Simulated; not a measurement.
# CHAlP+ (triplet): correlated methods under varied settings, part 2 of 2

Gaussian basis; the settings change from run to run.

## (8) CCSDT on UHF/6-31G

Input file in.yaml:

```yaml
crystal:
  periodic: [false, false, false]
  atoms:
    - {symbol: Al, position_ang: [0.000000, 0.000000, -0.910497]}
    - {symbol: P, position_ang: [0.000000, 0.000000, 2.477321]}
    - {symbol: C, position_ang: [0.000000, 0.000000, 0.902670]}
    - {symbol: H, position_ang: [0.000000, 0.000000, -2.469495]}
basis:
  gaussian: {orbitals: 6-31G}
total_charge: 1
magnetization: {spin_polarized: true, initial_magnetization: 2}
hamiltonian: {pseudopotentials: {relativity: none}}
correlation: {method: ccsdt, electrons: outside_noble_gas, diis_vectors: 12}
```

The run is started by

```sh
$ dft run in.yaml --threads 1 --pin off --events-out ev --progress --plain --max-ram 2393MiB
```

Output:

```text
Functional definition: HF
  name "HF"
  cite "Fock, Z. Phys. 61, 126 (1930) doi:10.1007/BF01340294"
  parent pbe
  exchange = exact_x
  correlation = 0
754 factors; integrals over basis functions are off by at most 8.4e-8 eV
mean field evaluation 1: about -16878.3592 eV, gradient 2.9e1 eV
mean field evaluation 2: about -16878.3689 eV, gradient 2.9e1 eV
mean field evaluation 4: about -16885.0174 eV, gradient 4.3e0 eV
mean field evaluation 8: about -16885.6869 eV, gradient 1.2e0 eV
mean field evaluation 16: about -16886.0348 eV, gradient 1.3e-4 eV
mean field evaluation 32: about -16887.7058 eV, gradient 3.4e-5 eV
mean field evaluation 64: about -16883.3585 eV, gradient 6.5e0 eV
mean field evaluation 96: about -16885.7467 eV, gradient 2.9e0 eV
mean field evaluation 128: about -16887.7058 eV, gradient 1.5e-2 eV
mean field evaluation 160: about -16882.0520 eV, gradient 6.4e-1 eV
mean field evaluation 192: about -16887.6818 eV, gradient 3.4e-1 eV
mean field evaluation 224: about -16881.8398 eV, gradient 8.1e-3 eV
mean field evaluation 256: about -16887.7058 eV, gradient 8.6e-4 eV
mean field evaluation 288: about -16885.2692 eV, gradient 1.0e0 eV
mean field evaluation 320: about -16885.9190 eV, gradient 1.0e0 eV
mean field evaluation 352: about -16887.1389 eV, gradient 1.3e-1 eV
mean field evaluation 384: about -16884.8971 eV, gradient 7.0e0 eV
mean field evaluation 416: about -16886.0283 eV, gradient 3.6e-1 eV
mean field evaluation 448: about -16883.5148 eV, gradient 1.5e0 eV
mean field evaluation 480: about -16883.9258 eV, gradient 7.2e-3 eV
mean field evaluation 512: about -16884.0956 eV, gradient 1.2e0 eV
mean field evaluation 544: about -16887.7052 eV, gradient 3.3e-2 eV
mean field evaluation 576: about -16887.1403 eV, gradient 1.9e-2 eV
mean field evaluation 608: about -16884.3291 eV, gradient 2.9e0 eV
mean field evaluation 640: about -16884.4927 eV, gradient 6.8e-1 eV
mean field evaluation 672: about -16884.6360 eV, gradient 4.8e-4 eV
mean field evaluation 704: about -16883.7149 eV, gradient 1.6e1 eV
mean field evaluation 736: about -16882.9104 eV, gradient 8.5e-2 eV
mean field evaluation 768: about -16882.0582 eV, gradient 2.5e-3 eV
mean field evaluation 800: about -16881.6698 eV, gradient 6.8e-1 eV
mean field evaluation 832: about -16881.4854 eV, gradient 3.2e-3 eV
mean field evaluation 864: about -16886.0223 eV, gradient 6.4e-2 eV
mean field evaluation 896: about -16885.5130 eV, gradient 2.7e0 eV
mean field evaluation 928: about -16887.1403 eV, gradient 1.0e-3 eV
mean field evaluation 960: about -16887.7043 eV, gradient 9.9e-2 eV
mean field evaluation 992: about -16886.7842 eV, gradient 2.5e0 eV
mean field -16887.70578591 eV, -620.6117407341 hartree, gradient 1.8e-6 eV, S^2 2.013890; 15 other end points of the search recorded, 0 dependent functions left out
determinant -16887.70578591 eV, -620.6117407341 hartree, with singles and doubles -16892.01526948 eV, -620.7701113341 hartree
determinant -16887.14032458 eV, -620.5909604133 hartree, with singles and doubles -16891.46236708 eV, -620.7497925457 hartree
determinant -16886.03475408 eV, -620.5503314469 hartree, with singles and doubles -16890.78292550 eV, -620.7248235283 hartree
determinant -16884.63601942 eV, -620.4989288963 hartree, with singles and doubles -16889.32008359 eV, -620.6710650798 hartree
11 core orbitals not correlated: weight in the atoms' cores, before any rotation towards them, 1.000 or more for the frozen orbitals, at most 0.000 for the correlated occupied ones
reference -16887.70578591 eV, -620.6117407341 hartree; 7, 5 occupied and 19, 21 virtual orbitals, 754 factors
second order -3.53350378 eV of doubles, -0.00000000 eV of singles
cycle   1  -3.90843338 eV  change   -3.7e-1 eV  update   9.2e-2
cycle   2  -4.27814363 eV  change   -3.7e-1 eV  update   4.9e-2
cycle   3  -4.43624465 eV  change   -1.6e-1 eV  update   3.4e-2
cycle   4  -4.45107127 eV  change   -1.5e-2 eV  update   2.3e-2
cycle   5  -4.47108968 eV  change   -2.0e-2 eV  update   2.0e-2
cycle   6  -4.49304484 eV  change   -2.2e-2 eV  update   1.9e-2
cycle   7  -4.51484555 eV  change   -2.2e-2 eV  update   1.8e-2
cycle   8  -4.58419483 eV  change   -6.9e-2 eV  update   1.7e-2
cycle   9  -4.72193900 eV  change   -1.4e-1 eV  update   1.4e-2
cycle  10  -4.72628000 eV  change   -4.3e-3 eV  update   7.6e-3
cycle  11  -4.75960177 eV  change   -3.3e-2 eV  update   5.4e-3
cycle  12  -4.76457627 eV  change   -5.0e-3 eV  update   2.8e-3
cycle  13  -4.75562206 eV  change    9.0e-3 eV  update   1.7e-3
cycle  14  -4.77227132 eV  change   -1.7e-2 eV  update   1.5e-3
cycle  15  -4.76263886 eV  change    9.6e-3 eV  update   9.0e-4
cycle  16  -4.76592916 eV  change   -3.3e-3 eV  update   4.3e-4
cycle  17  -4.76606570 eV  change   -1.4e-4 eV  update   1.6e-4
cycle  18  -4.76553486 eV  change    5.3e-4 eV  update   1.0e-4
cycle  19  -4.76565876 eV  change   -1.2e-4 eV  update   5.5e-5
cycle  20  -4.76555634 eV  change    1.0e-4 eV  update   3.3e-5
cycle  21  -4.76556949 eV  change   -1.3e-5 eV  update   2.1e-5
cycle  22  -4.76558329 eV  change   -1.4e-5 eV  update   1.3e-5
cycle  23  -4.76559641 eV  change   -1.3e-5 eV  update   7.5e-6
cycle  24  -4.76560136 eV  change   -4.9e-6 eV  update   4.5e-6
cycle  25  -4.76560282 eV  change   -1.5e-6 eV  update   2.6e-6
cycle  26  -4.76560435 eV  change   -1.5e-6 eV  update   1.6e-6
cycle  27  -4.76560359 eV  change    7.6e-7 eV  update   1.0e-6
cycle  28  -4.76560115 eV  change    2.4e-6 eV  update   6.1e-7
cycle  29  -4.76560109 eV  change    6.0e-8 eV  update   3.4e-7
WARN: these amplitudes may be one of several solutions (largest doubles amplitude 0.77, level shift 0.00 eV)
Total energy: -16892.47138700 eV, -620.7868733438 hartree
```

It took 13 s on 1 thread of Arm Neoverse V2, shared host.

From the report: ⟨S²⟩ of the determinant 2.014 (pure triplet: 2.00); correlation -4.7656 eV; T1 0.026; largest double amplitude 0.77. The report flags that the cluster equations may have other roots.

## (9) BCCD on ROHF/cc-pVDZ

Input file in.yaml:

```yaml
crystal:
  periodic: [false, false, false]
  atoms:
    - {symbol: Al, position_ang: [0.000000, 0.000000, -0.910497]}
    - {symbol: P, position_ang: [0.000000, 0.000000, 2.477321]}
    - {symbol: C, position_ang: [0.000000, 0.000000, 0.902670]}
    - {symbol: H, position_ang: [0.000000, 0.000000, -2.469495]}
basis:
  gaussian: {orbitals: cc-pVDZ}
total_charge: 1
magnetization: {spin_polarized: false, initial_magnetization: 2}
correlation: {method: bccd, electrons: valence}
scf: {omitted_lower_state_checks: [cluster_reference]}
output: {forces: true}
```

The command is unchanged.

Output:

```text
Functional definition: HF
  name "HF"
  cite "Fock, Z. Phys. 61, 126 (1930) doi:10.1007/BF01340294"
  parent pbe
  exchange = exact_x
  correlation = 0
these checks for a lower state are left out or cut short: cluster_reference
549 factors; integrals over basis functions are off by at most 1.2e-3 eV
mean field evaluation 1: about -16880.4504 eV, gradient 4.1e1 eV
mean field evaluation 2: about -16880.4574 eV, gradient 4.1e1 eV
mean field evaluation 4: about -16889.3649 eV, gradient 7.3e0 eV
mean field evaluation 8: about -16889.7631 eV, gradient 1.9e-1 eV
mean field evaluation 16: about -16889.8582 eV, gradient 6.7e-1 eV
mean field evaluation 32: about -16888.0073 eV, gradient 4.3e-2 eV
mean field evaluation 64: about -16889.7643 eV, gradient 1.5e-5 eV
mean field evaluation 96: about -16890.3356 eV, gradient 3.7e-2 eV
mean field evaluation 128: about -16889.9933 eV, gradient 1.2e0 eV
mean field evaluation 160: about -16889.7650 eV, gradient 4.3e-2 eV
mean field evaluation 192: about -16889.7643 eV, gradient 8.4e-4 eV
mean field -16890.33556803 eV, -620.7083834444 hartree, gradient 7.2e-7 eV, S^2 2.000000; 14 other end points of the search recorded, 0 dependent functions left out
11 core orbitals not correlated: weight in the atoms' cores, before any rotation towards them, 1.000 or more for the frozen orbitals, at most 0.000 for the correlated occupied ones
reference -16890.33556803 eV, -620.7083834444 hartree; 7, 5 occupied and 37, 39 virtual orbitals, 549 factors
second order -6.24219508 eV of doubles, -0.11671207 eV of singles
cycle   1  -7.01629287 eV  change   -6.6e-1 eV  update   8.3e-2
cycle   2  -7.30987251 eV  change   -2.9e-1 eV  update   3.3e-2
cycle   3  -7.35666979 eV  change   -4.7e-2 eV  update   1.9e-2
cycle   4  -7.35631591 eV  change    3.5e-4 eV  update   1.1e-2
cycle   5  -7.35944461 eV  change   -3.1e-3 eV  update   7.1e-3
cycle   6  -7.36184399 eV  change   -2.4e-3 eV  update   4.0e-3
cycle   7  -7.36383209 eV  change   -2.0e-3 eV  update   2.1e-3
cycle   8  -7.36540544 eV  change   -1.6e-3 eV  update   1.2e-3
cycle   9  -7.36588776 eV  change   -4.8e-4 eV  update   6.6e-4
cycle  10  -7.36605858 eV  change   -1.7e-4 eV  update   2.8e-4
cycle  11  -7.36621090 eV  change   -1.5e-4 eV  update   1.2e-4
cycle  12  -7.36621005 eV  change    8.5e-7 eV  update   5.3e-5
cycle  13  -7.36622662 eV  change   -1.7e-5 eV  update   2.2e-5
cycle  14  -7.36621417 eV  change    1.2e-5 eV  update   1.0e-5
cycle  15  -7.36621126 eV  change    2.9e-6 eV  update   4.7e-6
cycle  16  -7.36621359 eV  change   -2.3e-6 eV  update   2.0e-6
cycle  17  -7.36621441 eV  change   -8.2e-7 eV  update   1.0e-6
cycle  18  -7.36621508 eV  change   -6.7e-7 eV  update   5.1e-7
the calculation of the forces begins
Total energy: -16897.70178311 eV, -620.9790868555 hartree
Atom 0 at     0.000000     0.000000    -0.910497 Å, force     0.000000     0.000000    -1.217506 eV/Å
Atom 1 at     0.000000     0.000000     2.477321 Å, force    -0.000000    -0.000000     6.406272 eV/Å
Atom 2 at     0.000000     0.000000     0.902670 Å, force     0.000000     0.000000    -5.284903 eV/Å
Atom 3 at     0.000000     0.000000    -2.469495 Å, force     0.000000    -0.000000     0.096137 eV/Å
Dipole moment:    -0.000000     0.000000    -0.866344 e Å
Checks for a lower state left out: cluster_reference
```

It took 10 s on 1 thread of Arm Neoverse V2, shared host.

From the report: correlation -7.3662 eV; largest double amplitude 0.09.

## (10) MP2 on ROHF/6-31G

in.yaml: that of step 9 with these lines changed.

```diff
@@ -8,7 +8,5 @@
 basis:
-  gaussian: {orbitals: cc-pVDZ}
+  gaussian: {orbitals: 6-31G}
 total_charge: 1
 magnetization: {spin_polarized: false, initial_magnetization: 2}
-correlation: {method: bccd, electrons: valence}
-scf: {omitted_lower_state_checks: [cluster_reference]}
-output: {forces: true}
+correlation: {method: mp2, electrons: outside_noble_gas}
```

The command is unchanged.

Output:

```text
Functional definition: HF
  name "HF"
  cite "Fock, Z. Phys. 61, 126 (1930) doi:10.1007/BF01340294"
  parent pbe
  exchange = exact_x
  correlation = 0
437 factors; integrals over basis functions are off by at most 1.1e-4 eV
mean field evaluation 1: about -16878.5473 eV, gradient 3.7e1 eV
mean field evaluation 2: about -16878.5561 eV, gradient 3.7e1 eV
mean field evaluation 4: about -16886.6772 eV, gradient 7.2e0 eV
mean field evaluation 8: about -16887.0676 eV, gradient 1.4e-1 eV
mean field evaluation 16: about -16887.5451 eV, gradient 8.0e-1 eV
mean field evaluation 32: about -16885.4343 eV, gradient 1.4e-4 eV
mean field evaluation 64: about -16887.0683 eV, gradient 1.6e-4 eV
mean field evaluation 96: about -16887.0516 eV, gradient 8.2e-1 eV
mean field evaluation 128: about -16884.9679 eV, gradient 5.9e0 eV
mean field evaluation 160: about -16878.5478 eV, gradient 3.7e1 eV
mean field -16887.65497072 eV, -620.6098733103 hartree, gradient 2.3e-6 eV, S^2 2.000000; 12 other end points of the search recorded, 0 dependent functions left out
mean field evaluation 192: about -16885.7507 eV, gradient 1.2e0 eV
mean field evaluation 224: about -16887.2129 eV, gradient 1.6e0 eV
mean field evaluation 256: about -16887.0896 eV, gradient 1.9e0 eV
mean field evaluation 288: about -16886.4987 eV, gradient 3.1e0 eV
11 core orbitals not correlated: weight in the atoms' cores, before any rotation towards them, 1.000 or more for the frozen orbitals, at most 0.000 for the correlated occupied ones
reference -16887.65497072 eV, -620.6098733103 hartree; 7, 5 occupied and 19, 21 virtual orbitals, 437 factors
second order -3.56081498 eV of doubles, -0.02615773 eV of singles
Total energy: -16891.24194343 eV, -620.7416921261 hartree
```

Wall time 2.7 s (1 thread of Arm Neoverse V2, shared host).

## (11) The runs in one table

 † marks a result that the program doubts.

```
                                     level         correlated  functions  energy (eV)   time
                      CCSD on ROHF/cc-pVDZ  outside noble gas         55  -16897.7131  4.2 s
                         HF (ROHF)/cc-pVDZ                            55  -16890.3349  1.5 s
                         CASSCF(2,7)/6-31G                            37  -16887.6632  6.5 s
                               CISD/STO-3G                all         24  -16700.5520  1.8 s
                      CCSD on ROHF/cc-pVDZ  outside noble gas         55  -16897.7122   15 s
NEVPT2(4,6)/6-31G (mean of several states)            valence         37  -16890.9878  5.5 s
                      CCSDT on UHF/6-31G †  outside noble gas         37  -16892.4714   13 s
                      BCCD on ROHF/cc-pVDZ            valence         55  -16897.7018   10 s
                         MP2 on ROHF/6-31G  outside noble gas         37  -16891.2419  2.7 s
```

## (12) Results

What follows sums up all 2 parts.

| quantity | value |
| --- | --- |
| runs | 9 |
| quickest | HF (ROHF)/cc-pVDZ, 1.5 s |
| slowest | CCSD on ROHF/cc-pVDZ, 15 s |

**Reading.** Total energies in different bases, with other cores or another treatment of relativity can't be set against each other. CCSD on ROHF/cc-pVDZ took 9 times as long as HF (ROHF)/cc-pVDZ; the jobs differ in more than the method.
